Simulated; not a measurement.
# PF2+ (triplet): one geometry, many settings, part 2 of 2

Gaussian basis; the settings change from run to run. Earlier steps stand in the parts before.

**5. CCSD(T)/def2-SVP**

in.yaml

```yaml
crystal:
  periodic: [false, false, false]
  atoms:
    - {symbol: F, position_ang: [0.000000, -0.463276, 1.202212]}
    - {symbol: P, position_ang: [0.000000, 0.568321, 0.000000]}
    - {symbol: F, position_ang: [0.000000, -0.463276, -1.202212]}
basis:
  gaussian: {orbitals: def2-SVP}
total_charge: 1
magnetization: {spin_polarized: true, initial_magnetization: 2}
hamiltonian: {xc: {name: r2SCAN}}
correlation: {method: ccsd_t, electrons: valence}
```

On the command line:

```sh
dft run in.yaml --threads 1 --pin off --events-out ev --progress --plain --max-ram 2393MiB
```

The program printed (excerpt; [...] marks lines left out):

```text
Functional definition: r2SCAN
  name "r2SCAN"
  cite "Furness, Kaplan, Ning, Perdew & Sun, J. Phys. Chem. Lett. 11, 8208 (2020) doi:10.1021/acs.jpclett.0c02405"
  cite "Furness, Kaplan, Ning, Perdew & Sun, J. Phys. Chem. Lett. 11, 9248 (2020) doi:10.1021/acs.jpclett.0c03077"
  parent r2scan
[...]
416 factors; integrals over basis functions are off by at most 7.0e-4 eV
[...]
mean field -14699.73148398 eV, -540.2051682002 hartree, gradient 1.3e-6 eV, S^2 2.004822; 0 other end points of the search recorded, 0 dependent functions left out
7 core orbitals not correlated: weight in the atoms' cores, before any rotation towards them, 1.000 or more for the frozen orbitals, at most 0.000 for the correlated occupied ones
reference -14663.81648694 eV, -538.8853164034 hartree; 10, 8 occupied and 29, 31 virtual orbitals, 416 factors
second order -13.20129214 eV of doubles, -0.59048059 eV of singles
cycle   1  -12.56000571 eV  change     1.2e0 eV  update   1.4e-1
[...]
cycle  11  -13.19362344 eV  change    1.2e-5 eV  update   1.5e-5
perturbative correction -0.39179114 eV, -0.0143980587 hartree
Total energy: -14677.40190152 eV, -539.3845711805 hartree
```

Run time: 9.5 s. Hardware: 1 thread of Intel Xeon at 2.50GHz, shared host.

From the report: ⟨S²⟩ of the determinant 2.005 (pure triplet: 2.00); correlation -13.5854 eV; T1 0.015; largest double amplitude 0.03. The orbitals are Kohn-Sham ones, so correlation energy and T1 don't compare with those on Hartree-Fock orbitals.

**6. BCCD(T) on ROHF/6-31G**

in.yaml

```yaml
crystal:
  periodic: [false, false, false]
  atoms:
    - {symbol: F, position_ang: [0.000000, -0.463276, 1.202212]}
    - {symbol: P, position_ang: [0.000000, 0.568321, 0.000000]}
    - {symbol: F, position_ang: [0.000000, -0.463276, -1.202212]}
basis:
  gaussian: {orbitals: 6-31G}
total_charge: 1
magnetization: {spin_polarized: false, initial_magnetization: 2}
correlation: {method: bccd_t, electrons: all}
```

Same command.

The program printed (excerpt; [...] marks lines left out):

```text
Functional definition: HF
  name "HF"
  cite "Fock, Z. Phys. 61, 126 (1930) doi:10.1007/BF01340294"
  parent pbe
[...]
292 factors; integrals over basis functions are off by at most 1.5e-4 eV
[...]
mean field -14667.93981396 eV, -539.0368458764 hartree, gradient 2.3e-6 eV, S^2 2.000000; 2 other end points of the search recorded, 0 dependent functions left out
determinant -14667.93981396 eV, -539.0368458764 hartree, with singles and doubles -14676.20436717 eV, -539.3405626048 hartree
determinant -14664.76749709 eV, -538.9202653818 hartree, with singles and doubles -14673.34395128 eV, -539.2354442597 hartree
determinant -14664.75306831 eV, -538.9197351337 hartree, with singles and doubles -14673.50421932 eV, -539.2413340016 hartree
reference -14667.93981396 eV, -539.0368458764 hartree; 17, 15 occupied and 14, 16 virtual orbitals, 292 factors
second order -8.20344234 eV of doubles, -0.04840912 eV of singles
cycle   1  -8.21144119 eV  change    5.3e-2 eV  update   2.1e-2
[...]
cycle   9  -8.21196267 eV  change   -1.7e-5 eV  update   2.9e-5
perturbative correction -0.24772084 eV, -0.0091035730 hartree
Total energy: -14676.39949747 eV, -539.3477335111 hartree
```

Wall time 10 s (1 thread of Intel Xeon at 2.50GHz, shared host).

From the report: correlation -8.4597 eV; largest double amplitude 0.04.

**7. MP2 on UHF/cc-pVDZ**

in.yaml

```yaml
crystal:
  periodic: [false, false, false]
  atoms:
    - {symbol: F, position_ang: [0.000000, -0.463276, 1.202212]}
    - {symbol: P, position_ang: [0.000000, 0.568321, 0.000000]}
    - {symbol: F, position_ang: [0.000000, -0.463276, -1.202212]}
basis:
  gaussian: {orbitals: cc-pVDZ, fitting: {mean_field: def2-universal-jkfit}}
total_charge: 1
magnetization: {spin_polarized: true, initial_magnetization: 2}
correlation: {method: mp2, electrons: outside_noble_gas}
```

The command is unchanged.

The program printed:

```text
Functional definition: HF
  name "HF"
  cite "Fock, Z. Phys. 61, 126 (1930) doi:10.1007/BF01340294"
  parent pbe
  exchange = exact_x
  correlation = 0
282 factors; integrals over basis functions are off by at most 1.8e-1 eV
mean field evaluation 1: about -14665.6334 eV, gradient 4.1e1 eV
mean field evaluation 2: about -14668.9263 eV, gradient 3.2e1 eV
mean field evaluation 4: about -14672.1840 eV, gradient 7.4e-1 eV
mean field evaluation 8: about -14669.0835 eV, gradient 1.4e0 eV
mean field evaluation 16: about -14672.1933 eV, gradient 1.0e-6 eV
mean field -14672.19331736 eV, -539.1931592433 hartree, gradient 1.0e-6 eV, S^2 2.012894; 0 other end points of the search recorded, 0 dependent functions left out
7 core orbitals not correlated: weight in the atoms' cores, before any rotation towards them, 1.000 or more for the frozen orbitals, at most 0.000 for the correlated occupied ones
reference -14672.19331736 eV, -539.1931592433 hartree; 10, 8 occupied and 29, 31 virtual orbitals, 282 factors
second order -12.32599166 eV of doubles, -0.00000000 eV of singles
Total energy: -14684.51930903 eV, -539.6461310821 hartree
```

Run time: 1.6 s. Hardware: 1 thread of Intel Xeon at 2.50GHz, shared host.

From the report: ⟨S²⟩ of the determinant 2.013 (pure triplet: 2.00).

**8. CCSD(T) on ROHF/STO-3G**

in.yaml

```yaml
crystal:
  periodic: [false, false, false]
  atoms:
    - {symbol: F, position_ang: [0.000000, -0.463276, 1.202212]}
    - {symbol: P, position_ang: [0.000000, 0.568321, 0.000000]}
    - {symbol: F, position_ang: [0.000000, -0.463276, -1.202212]}
basis:
  gaussian: {orbitals: STO-3G}
total_charge: 1
magnetization: {spin_polarized: false, initial_magnetization: 2}
correlation: {method: ccsd_t, electrons: outside_noble_gas}
output: {forces: true}
```

The command is unchanged.

The program printed (excerpt; [...] marks lines left out):

```text
Functional definition: HF
  name "HF"
  cite "Fock, Z. Phys. 61, 126 (1930) doi:10.1007/BF01340294"
  parent pbe
[...]
238 factors; integrals over basis functions are off by at most 1.3e-5 eV
[...]
mean field -14494.13578445 eV, -532.6496656003 hartree, gradient 1.4e-6 eV, S^2 2.000000; 4 other end points of the search recorded, 0 dependent functions left out
[...]
determinant -14494.13578445 eV, -532.6496656003 hartree, with singles and doubles -14496.97571463 eV, -532.7540311095 hartree
determinant -14492.62510410 eV, -532.5941491215 hartree, with singles and doubles -14495.62569727 eV, -532.7044188868 hartree
determinant -14492.01927803 eV, -532.5718854241 hartree, with singles and doubles -14495.33565400 eV, -532.6937599929 hartree
7 core orbitals not correlated: weight in the atoms' cores, before any rotation towards them, 1.000 or more for the frozen orbitals, at most 0.000 for the correlated occupied ones
reference -14494.13578445 eV, -532.6496656003 hartree; 10, 8 occupied and 2, 4 virtual orbitals, 238 factors
second order -2.11290990 eV of doubles, -0.06614433 eV of singles
cycle   1  -2.83976421 eV  change    1.7e-4 eV  update   4.2e-3
[...]
cycle  11  -2.84474614 eV  change   -4.9e-7 eV  update   5.9e-7
perturbative correction -0.20042824 eV, -0.0073656020 hartree
[...]
Total energy: -14497.18095883 eV, -532.7615736948 hartree
Atom 0 at     0.000000    -0.463276     1.202212 Å, force     0.000000    -1.797633     3.226978 eV/Å
Atom 1 at     0.000000     0.568321     0.000000 Å, force     0.000000     3.595266    -0.000000 eV/Å
Atom 2 at     0.000000    -0.463276    -1.202212 Å, force    -0.000000    -1.797633    -3.226978 eV/Å
Dipole moment:    -0.000000     0.365402     0.000000 e Å
```

Wall time 6.5 s (1 thread of Intel Xeon at 2.50GHz, shared host).

From the report: correlation -3.0452 eV; T1 0.042; largest double amplitude 0.09.

**9. CCSD(T) on UHF/6-31G**

in.yaml, as its differences from that of step 8:

```diff
@@ -7,5 +7,5 @@
 basis:
-  gaussian: {orbitals: STO-3G}
+  gaussian: {orbitals: 6-31G}
 total_charge: 1
-magnetization: {spin_polarized: false, initial_magnetization: 2}
+magnetization: {spin_polarized: true, initial_magnetization: 2}
 correlation: {method: ccsd_t, electrons: outside_noble_gas}
```

Same command.

The program printed (excerpt; [...] marks lines left out):

```text
Functional definition: HF
  name "HF"
  cite "Fock, Z. Phys. 61, 126 (1930) doi:10.1007/BF01340294"
  parent pbe
[...]
292 factors; integrals over basis functions are off by at most 1.5e-4 eV
[...]
mean field -14668.04919757 eV, -539.0408656498 hartree, gradient 2.9e-6 eV, S^2 2.016304; 2 other end points of the search recorded, 0 dependent functions left out
determinant -14668.04919757 eV, -539.0408656498 hartree, with singles and doubles -14676.06229113 eV, -539.3353414068 hartree
determinant -14665.37429470 eV, -538.9425647826 hartree, with singles and doubles -14673.39738092 eV, -539.2374077628 hartree
determinant -14665.05327656 eV, -538.9307675835 hartree, with singles and doubles -14673.21285837 eV, -539.2306266841 hartree
7 core orbitals not correlated: weight in the atoms' cores, before any rotation towards them, 1.000 or more for the frozen orbitals, at most 0.000 for the correlated occupied ones
reference -14668.04919757 eV, -539.0408656498 hartree; 10, 8 occupied and 14, 16 virtual orbitals, 292 factors
second order -7.95054125 eV of doubles, -0.00000000 eV of singles
cycle   1  -8.01402861 eV  change   -9.4e-4 eV  update   2.1e-3
[...]
cycle  10  -8.01512205 eV  change   -7.4e-7 eV  update   5.5e-7
perturbative correction -0.17352626 eV, -0.0063769726 hartree
[...]
Total energy: -14676.23784588 eV, -539.3417929250 hartree
Atom 0 at     0.000000    -0.463276     1.202212 Å, force     0.000000    -2.014722     4.053217 eV/Å
Atom 1 at     0.000000     0.568321     0.000000 Å, force     0.000000     4.029443     0.000000 eV/Å
Atom 2 at     0.000000    -0.463276    -1.202212 Å, force     0.000000    -2.014722    -4.053217 eV/Å
Dipole moment:    -0.000000     0.874975    -0.000000 e Å
```

Run time: 7.5 s. Hardware: 1 thread of Intel Xeon at 2.50GHz, shared host.

From the report: ⟨S²⟩ of the determinant 2.016 (pure triplet: 2.00); correlation -8.1886 eV; T1 0.023; largest double amplitude 0.04.

**10. HF/6-31G***

in.yaml, as its differences from that of step 9:

```diff
@@ -7,6 +7,6 @@
 basis:
-  gaussian: {orbitals: 6-31G}
+  gaussian: {orbitals: "6-31G*"}
 total_charge: 1
 magnetization: {spin_polarized: true, initial_magnetization: 2}
-correlation: {method: ccsd_t, electrons: outside_noble_gas}
-output: {forces: true}
+hamiltonian: {xc: hf}
+output: {orbitals: {seedname: orbitals}}
```

The command is unchanged.

The program printed:

```text
Functional definition: HF
  name "HF"
  cite "Fock, Z. Phys. 61, 126 (1930) doi:10.1007/BF01340294"
  parent pbe
  exchange = exact_x
  correlation = 0
421 factors; integrals over basis functions are off by at most 9.7e-4 eV
mean field evaluation 1: about -14665.4059 eV, gradient 4.1e1 eV
mean field evaluation 2: about -14665.4374 eV, gradient 4.1e1 eV
mean field evaluation 4: about -14671.7512 eV, gradient 2.7e0 eV
mean field evaluation 8: about -14671.8435 eV, gradient 2.7e-1 eV
mean field evaluation 16: about -14665.8795 eV, gradient 2.4e1 eV
mean field -14671.84544833 eV, -539.1803752922 hartree, gradient 1.1e-5 eV, S^2 2.012106; 0 other end points of the search recorded, 0 dependent functions left out
reference -14671.84544833 eV, -539.1803752922 hartree; 17, 15 occupied and 32, 34 virtual orbitals, 421 factors
Total energy: -14671.84544833 eV, -539.1803752922 hartree
```

Wall time 1.6 s (1 thread of Intel Xeon at 2.50GHz, shared host).

From the report: ⟨S²⟩ of the determinant 2.012 (pure triplet: 2.00).

**11. The runs in one table**

Where basis and cores are those of an earlier UCCSDT(Q)/cc-pVDZ run (-14685.1709 eV), and the state is the same kind, the miss against it is given.

```tsv
level	correlated	functions	energy (eV)	from UCCSDT(Q) (meV)	time
MRCISD+Q(8,5)/STO-3G (lowest root of an average)	valence	19	-14496.6610		9.1 s
CCSD(T) on UHF/cc-pVDZ	outside noble gas	46	-14685.1010	69.9	20 s
CISD/cc-pVDZ	outside noble gas	46	-14683.6802	1490.8	34 s
CCSD(T)/def2-SVP (on r2SCAN orbitals)	valence	46	-14677.4019		9.5 s
BCCD(T) on ROHF/6-31G	all	31	-14676.3995		10 s
MP2 on UHF/cc-pVDZ	outside noble gas	46	-14684.5193	651.6	1.6 s
CCSD(T) on ROHF/STO-3G	outside noble gas	19	-14497.1810		6.5 s
CCSD(T) on UHF/6-31G	outside noble gas	31	-14676.2378		7.5 s
HF/6-31G*		49	-14671.8454		1.6 s
```

**12. Outcome**

The summary covers parts 1 to 2.

```
quantity               value
    runs                   9
quickest    HF/6-31G*, 1.6 s
 slowest  CISD/cc-pVDZ, 34 s
```

What this shows: Total energies in different bases, with other cores or another treatment of relativity can't be set against each other. CISD/cc-pVDZ took 22 times as long as HF/6-31G*; the jobs differ in more than the method. Among the correlated runs with a miss given, it spans +70 to +1491 meV.
